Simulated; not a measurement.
# CH₆Si (singlet): one geometry, many settings at distance C1–H5 along a hydrogen transfer = 1.361 Å

What do other methods and options give for CH₆Si (singlet) at this geometry, and how long do they take?

Program: an electronic-structure code, Gaussian basis. Level of theory: the settings change from run to run. These are calculated values, not measurements.

2 further runs of the same task are left out: 2 that didn't finish.

## Step 1: The system

The geometry derives from fragments relaxed apart (PBE0/def2-TZVP) and kept rigid, so it is no stationary point. A hydrogen atom is moved between rigid fragments.

8 atoms, charge 0, spin multiplicity 1.

Atoms are counted from 1 here; the program's logs count them from 0.

Bond lengths: C1–H2 1.090 Å, C1–H3 1.090 Å, C1–H4 1.090 Å, C1–H5 1.361 Å, H5–Si6 1.548 Å, Si6–H7 1.526 Å, Si6–H8 1.526 Å. Angles: H2–C1–H3 109.5°, H2–C1–H4 109.5°, H2–C1–H5 109.5°, H3–C1–H4 109.5°, H3–C1–H5 109.5°, H4–C1–H5 109.5°, C1–H5–Si6 180.0°, H5–Si6–H7 113.7°, H5–Si6–H8 113.7°, H7–Si6–H8 91.2°.

## Step 2: HF/cc-pVDZ

Contents of in.yaml:

```yaml
crystal:
  periodic: [false, false, false]
  atoms:
    - {symbol: C, position_ang: [-1.930323, 0.038195, -0.000001]}
    - {symbol: H, position_ang: [-2.293529, 1.065495, 0.000000]}
    - {symbol: H, position_ang: [-2.293529, -0.475456, 0.889668]}
    - {symbol: H, position_ang: [-2.293529, -0.475456, -0.889669]}
    - {symbol: H, position_ang: [-0.569323, 0.038195, 0.000000]}
    - {symbol: Si, position_ang: [0.978677, 0.038195, 0.000000]}
    - {symbol: H, position_ang: [1.590857, -0.836090, 1.090013]}
    - {symbol: H, position_ang: [1.590857, -0.836089, -1.090012]}
basis:
  gaussian: {orbitals: cc-pVDZ}
magnetization: {spin_polarized: false}
hamiltonian: {xc: hf}
scf: {lower_state_search: off}
output: {orbitals: {seedname: orbitals}}
```

The run is started by

```bash
dft run in.yaml --threads 1 --pin off --events-out ev --progress --plain --max-ram 2393MiB
```

Output:

```text
Functional definition: HF
  name "HF"
  cite "Fock, Z. Phys. 61, 126 (1930) doi:10.1007/BF01340294"
  parent pbe
  exchange = exact_x
  correlation = 0
these checks for a lower state are left out or cut short: stability, starts, cluster_reference, orbital_swaps, neighbouring_geometries, increment
574 factors; integrals over basis functions are off by at most 1.2e-3 eV
mean field evaluation 1: about -8982.0225 eV, gradient 2.0e1 eV
mean field evaluation 2: about -8982.0237 eV, gradient 2.0e1 eV
mean field evaluation 4: about -8983.5252 eV, gradient 2.4e0 eV
mean field evaluation 8: about -8983.6012 eV, gradient 1.4e-1 eV
mean field -8983.60175840 eV, -330.1412753174 hartree, gradient 1.7e-6 eV, S^2 0.000000; 0 other end points of the search recorded, 0 dependent functions left out
reference -8983.60175840 eV, -330.1412753174 hartree; 13, 13 occupied and 49, 49 virtual orbitals, 574 factors
Total energy: -8983.60175840 eV, -330.1412753174 hartree
Checks for a lower state left out: stability, starts, cluster_reference, orbital_swaps, neighbouring_geometries, increment
```

It took 0.45 s on 1 thread of Intel Xeon Platinum 8259CL at 2.50GHz, shared host.

## Step 3: BCCD(T)/6-31G

Edit in.yaml of step 2 so:

```diff
@@ -12,6 +12,6 @@
 basis:
-  gaussian: {orbitals: cc-pVDZ}
+  gaussian: {orbitals: 6-31G}
 magnetization: {spin_polarized: false}
-hamiltonian: {xc: hf}
+hamiltonian: {xc: {name: PBE}}
+correlation: {method: bccd_t, electrons: all, diis_vectors: 1}
 scf: {lower_state_search: off}
-output: {orbitals: {seedname: orbitals}}
```

Same command.

Output:

```text
Functional definition: PBE
  name "PBE"
  cite "Perdew, Burke & Ernzerhof, Phys. Rev. Lett. 77, 3865 (1996) doi:10.1103/PhysRevLett.77.3865"
  parent pbe
  parameter kappa = 0.804
  parameter beta = 0.06672455060314922
  exchange = pbe_x(kappa = kappa, mu = beta*pi^2/3)
  correlation = pbe_c(beta = beta)
these checks for a lower state are left out or cut short: stability, starts, cluster_reference, orbital_swaps, neighbouring_geometries, increment
459 factors; integrals over basis functions are off by at most 2.2e-4 eV
mean field evaluation 1: about -8994.9805 eV, gradient 4.9e1 eV
mean field evaluation 2: about -8994.9614 eV, gradient 4.9e1 eV
mean field evaluation 4: about -9001.3485 eV, gradient 9.2e0 eV
mean field evaluation 8: about -9001.8098 eV, gradient 1.8e-1 eV
mean field evaluation 16: about -9001.8090 eV, gradient 1.6e-5 eV
mean field -9001.80904892 eV, -330.8103809026 hartree, gradient 8.7e-7 eV, S^2 0.000000; 0 other end points of the search recorded, 0 dependent functions left out
reference -8981.24303976 eV, -330.0545940061 hartree; 13, 13 occupied and 21, 21 virtual orbitals, 459 factors
second order -4.81476935 eV of doubles, -0.39102915 eV of singles
cycle   1  -5.62670285 eV  change   -4.4e-1 eV  update   8.1e-2
cycle   2  -5.87322673 eV  change   -2.5e-1 eV  update   3.6e-2
cycle   3  -5.94491500 eV  change   -7.2e-2 eV  update   1.8e-2
cycle   4  -5.98728663 eV  change   -4.2e-2 eV  update   1.0e-2
cycle   5  -5.99614513 eV  change   -8.9e-3 eV  update   6.2e-3
cycle   6  -6.00524868 eV  change   -9.1e-3 eV  update   3.8e-3
cycle   7  -6.00753325 eV  change   -2.3e-3 eV  update   2.6e-3
cycle   8  -6.01059919 eV  change   -3.1e-3 eV  update   1.6e-3
cycle   9  -6.01094571 eV  change   -3.5e-4 eV  update   1.1e-3
cycle  10  -6.01191792 eV  change   -9.7e-4 eV  update   6.9e-4
cycle  11  -6.01200716 eV  change   -8.9e-5 eV  update   5.2e-4
cycle  12  -6.01242126 eV  change   -4.1e-4 eV  update   3.3e-4
cycle  13  -6.01242724 eV  change   -6.0e-6 eV  update   2.5e-4
cycle  14  -6.01259393 eV  change   -1.7e-4 eV  update   1.5e-4
cycle  15  -6.01258289 eV  change    1.1e-5 eV  update   1.2e-4
cycle  16  -6.01265530 eV  change   -7.2e-5 eV  update   7.8e-5
cycle  17  -6.01264969 eV  change    5.6e-6 eV  update   6.1e-5
cycle  18  -6.01268473 eV  change   -3.5e-5 eV  update   3.6e-5
cycle  19  -6.01267885 eV  change    5.9e-6 eV  update   2.9e-5
perturbative correction -0.14506287 eV, -0.0053309620 hartree
Total energy: -8987.40078147 eV, -330.2808868401 hartree
Checks for a lower state left out: stability, starts, cluster_reference, orbital_swaps, neighbouring_geometries, increment
```

Run time: 2 s. Hardware: 1 thread of Intel Xeon Platinum 8259CL at 2.50GHz, shared host.

From the report: correlation -6.1577 eV; largest double amplitude 0.16.

## Step 4: CCSDT(Q) on RHF/STO-3G

Edit in.yaml of step 3 so:

```diff
@@ -12,6 +12,4 @@
 basis:
-  gaussian: {orbitals: 6-31G}
+  gaussian: {orbitals: STO-3G}
 magnetization: {spin_polarized: false}
-hamiltonian: {xc: {name: PBE}}
-correlation: {method: bccd_t, electrons: all, diis_vectors: 1}
-scf: {lower_state_search: off}
+correlation: {method: ccsdt_q, electrons: valence}
```

Launched as before.

Output:

```text
Functional definition: HF
  name "HF"
  cite "Fock, Z. Phys. 61, 126 (1930) doi:10.1007/BF01340294"
  parent pbe
  exchange = exact_x
  correlation = 0
331 factors; integrals over basis functions are off by at most 2.8e-8 eV
mean field evaluation 1: about -8878.7358 eV, gradient 9.6e0 eV
mean field evaluation 2: about -8878.7888 eV, gradient 9.5e0 eV
mean field evaluation 4: about -8879.2807 eV, gradient 5.2e-1 eV
mean field evaluation 8: about -8879.2826 eV, gradient 1.9e-6 eV
mean field evaluation 16: about -8879.2823 eV, gradient 1.9e-1 eV
mean field -8879.28255980 eV, -326.3076154789 hartree, gradient 1.6e-6 eV, S^2 0.000000; 0 other end points of the search recorded, 0 dependent functions left out; unrestricted orbitals would lower it
6 core orbitals not correlated: weight in the atoms' cores, before any rotation towards them, 1.000 or more for the frozen orbitals, at most 0.000 for the correlated occupied ones
reference -8879.28255980 eV, -326.3076154789 hartree; 7, 7 occupied and 7, 7 virtual orbitals, 331 factors
second order -2.95785991 eV of doubles, -0.00000000 eV of singles
cycle   1  -3.70985930 eV  change   -7.5e-1 eV  update   8.6e-2
cycle   2  -4.22758941 eV  change   -5.2e-1 eV  update   4.6e-2
cycle   3  -4.30030927 eV  change   -7.3e-2 eV  update   1.9e-2
cycle   4  -4.32428081 eV  change   -2.4e-2 eV  update   1.1e-2
cycle   5  -4.32248017 eV  change    1.8e-3 eV  update   3.1e-3
cycle   6  -4.32116853 eV  change    1.3e-3 eV  update   1.2e-3
cycle   7  -4.32163746 eV  change   -4.7e-4 eV  update   5.1e-4
cycle   8  -4.32193596 eV  change   -3.0e-4 eV  update   2.3e-4
cycle   9  -4.32180145 eV  change    1.3e-4 eV  update   9.0e-5
cycle  10  -4.32175120 eV  change    5.0e-5 eV  update   3.4e-5
cycle  11  -4.32175444 eV  change   -3.2e-6 eV  update   1.4e-5
cycle  12  -4.32175311 eV  change    1.3e-6 eV  update   5.7e-6
cycle  13  -4.32175828 eV  change   -5.2e-6 eV  update   2.4e-6
cycle  14  -4.32175679 eV  change    1.5e-6 eV  update   1.0e-6
cycle  15  -4.32175624 eV  change    5.5e-7 eV  update   3.2e-7
perturbative correction -0.00479461 eV, -0.0001761985 hartree
Total energy: -8883.60911065 eV, -326.4666132897 hartree
```

Run time: 1.2 s. Hardware: 1 thread of Intel Xeon Platinum 8259CL at 2.50GHz, shared host.

From the report: correlation -4.3266 eV; T1 0.014; largest double amplitude 0.24.

## Step 5: CISD/cc-pVDZ

Edit in.yaml of step 4 so:

```diff
@@ -12,4 +12,5 @@
 basis:
-  gaussian: {orbitals: STO-3G}
-magnetization: {spin_polarized: false}
-correlation: {method: ccsdt_q, electrons: valence}
+  gaussian: {orbitals: cc-pVDZ}
+correlation: {active_space: {ras: {orbitals: [7, 0, 49], electrons: 14, max_holes: 2, max_particles: 2}, fixed_orbitals: true}}
+accuracy: high
+output: {forces: true}
```

Launched as before.

Output:

```text
Functional definition: HF
  name "HF"
  cite "Fock, Z. Phys. 61, 126 (1930) doi:10.1007/BF01340294"
  parent pbe
  exchange = exact_x
  correlation = 0
1435 factors; integrals over basis functions are off by at most 3.5e-9 eV
mean field evaluation 1: about -8982.0176 eV, gradient 2.0e1 eV
mean field evaluation 2: about -8982.0221 eV, gradient 2.0e1 eV
mean field evaluation 4: about -8983.5253 eV, gradient 2.4e0 eV
mean field evaluation 8: about -8983.6012 eV, gradient 1.5e-1 eV
mean field -8983.60179644 eV, -330.1412767153 hartree, gradient 5.7e-8 eV, S^2 0.000000; 0 other end points of the search recorded, 0 dependent functions left out
reference -8983.60179644 eV, -330.1412767153 hartree; 13, 13 occupied and 49, 49 virtual orbitals, 1435 factors
state -8991.35729488 eV, -330.4262860258 hartree
the calculation of the forces begins
mean field evaluation 16: about -8983.5954 eV, gradient 7.1e-2 eV
Total energy: -8991.35729488 eV, -330.4262860258 hartree
Atom 0 at    -1.930323     0.038195    -0.000001 Å, force     1.426552    -0.892385     0.000000 eV/Å
Atom 1 at    -2.293529     1.065495     0.000000 Å, force     0.610910     0.490777     0.000000 eV/Å
Atom 2 at    -2.293529    -0.475456     0.889668 Å, force     0.182868    -0.220324     0.338309 eV/Å
Atom 3 at    -2.293529    -0.475456    -0.889669 Å, force     0.182868    -0.220324    -0.338309 eV/Å
Atom 4 at    -0.569323     0.038195     0.000000 Å, force    -5.341125     0.508841     0.000000 eV/Å
Atom 5 at     0.978677     0.038195     0.000000 Å, force     4.078423     0.672182    -0.000000 eV/Å
Atom 6 at     1.590857    -0.836090     1.090013 Å, force    -0.570249    -0.169383     0.132947 eV/Å
Atom 7 at     1.590857    -0.836089    -1.090012 Å, force    -0.570249    -0.169383    -0.132947 eV/Å
Dipole moment:    -0.444124    -0.034972    -0.000000 e Å
```

Wall time 13 s (1 thread of Intel Xeon Platinum 8259CL at 2.50GHz, shared host); peak memory 0.42 GiB.

From the report: 84,724 determinants.

## Step 6: MP2 on RHF/cc-pVDZ

Edit in.yaml of step 5 so:

```diff
@@ -13,4 +13,5 @@
   gaussian: {orbitals: cc-pVDZ}
-correlation: {active_space: {ras: {orbitals: [7, 0, 49], electrons: 14, max_holes: 2, max_particles: 2}, fixed_orbitals: true}}
-accuracy: high
+magnetization: {spin_polarized: false}
+hamiltonian: {pseudopotentials: {relativity: none}}
+correlation: {method: mp2, electrons: valence}
 output: {forces: true}
```

Same command.

Output:

```text
Functional definition: HF
  name "HF"
  cite "Fock, Z. Phys. 61, 126 (1930) doi:10.1007/BF01340294"
  parent pbe
  exchange = exact_x
  correlation = 0
574 factors; integrals over basis functions are off by at most 1.2e-3 eV
mean field evaluation 1: about -8982.0225 eV, gradient 2.0e1 eV
mean field evaluation 2: about -8982.0237 eV, gradient 2.0e1 eV
mean field evaluation 4: about -8983.5252 eV, gradient 2.4e0 eV
mean field evaluation 8: about -8983.6012 eV, gradient 1.4e-1 eV
mean field -8983.60175840 eV, -330.1412753174 hartree, gradient 1.7e-6 eV, S^2 0.000000; 0 other end points of the search recorded, 0 dependent functions left out; unrestricted orbitals would lower it
mean field evaluation 16: about -8983.8791 eV, gradient 1.4e0 eV
6 core orbitals not correlated: weight in the atoms' cores, before any rotation towards them, 1.000 or more for the frozen orbitals, at most 0.000 for the correlated occupied ones
reference -8983.60175840 eV, -330.1412753174 hartree; 7, 7 occupied and 49, 49 virtual orbitals, 574 factors
second order -7.35829542 eV of doubles, -0.00000000 eV of singles
the calculation of the forces begins
Total energy: -8990.96005383 eV, -330.4116876866 hartree
Atom 0 at    -1.930323     0.038195    -0.000001 Å, force     1.399175    -0.922030    -0.000000 eV/Å
Atom 1 at    -2.293529     1.065495     0.000000 Å, force     0.555490     0.606353     0.000000 eV/Å
Atom 2 at    -2.293529    -0.475456     0.889668 Å, force     0.116292    -0.279461     0.435773 eV/Å
Atom 3 at    -2.293529    -0.475456    -0.889669 Å, force     0.116292    -0.279461    -0.435773 eV/Å
Atom 4 at    -0.569323     0.038195     0.000000 Å, force    -4.988913     0.639941     0.000000 eV/Å
Atom 5 at     0.978677     0.038195     0.000000 Å, force     3.834893     0.531682    -0.000000 eV/Å
Atom 6 at     1.590857    -0.836090     1.090013 Å, force    -0.516615    -0.148512     0.133223 eV/Å
Atom 7 at     1.590857    -0.836089    -1.090012 Å, force    -0.516615    -0.148512    -0.133223 eV/Å
Dipole moment:    -0.387039    -0.027250    -0.000000 e Å
```

Wall time 2.2 s (1 thread of Intel Xeon Platinum 8259CL at 2.50GHz, shared host).

[end of part 1 of 2]
